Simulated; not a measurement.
Task: Ga2O3 in space group C2/m (No. 12; Pearson symbol mS20) is relaxed with PBE in a plane-wave PAW code. What lattice parameters of the conventional cell result?

Result: a = 12.455 Å, b = 3.083 Å, c = 5.877 Å, β = 103.7°.

Task: Give the free coordinates with the occupied sites.

Result: In one choice of origin and axes:

| atom | site | symmetry | x | y | z |
|---|---|---|---|---|---|
| Ga | 4i | m | 0.1585 | 0.5000 | 0.3142 |
| Ga | 4i | m | 0.0899 | 0.0000 | 0.7948 |
| O | 4i | m | 0.4960 | 0.0000 | 0.2567 |
| O | 4i | m | 0.1737 | 0.0000 | 0.5643 |
| O | 4i | m | 0.1635 | 0.0000 | 0.1092 |

Task: Is it a metal or does it have a gap at this level?

Result: A gap of 2.01 eV.

Measured, for comparison: gap (eV) 4.85 [ARPES, indirect, as cited; room temperature; as given in Kelsey A. Mengle, Guangsha Shi, Dylan Bayerl et al., Applied Physics Letters (2016), arXiv:1902.02681] against 2.01 (no spin–orbit coupling). The calculation is for a static lattice.

The cell was relaxed with PBE under the symmetry of its start. Spin–orbit coupling is left out wherever it is not named.

Potentials: the later of the program's two PAW sets.
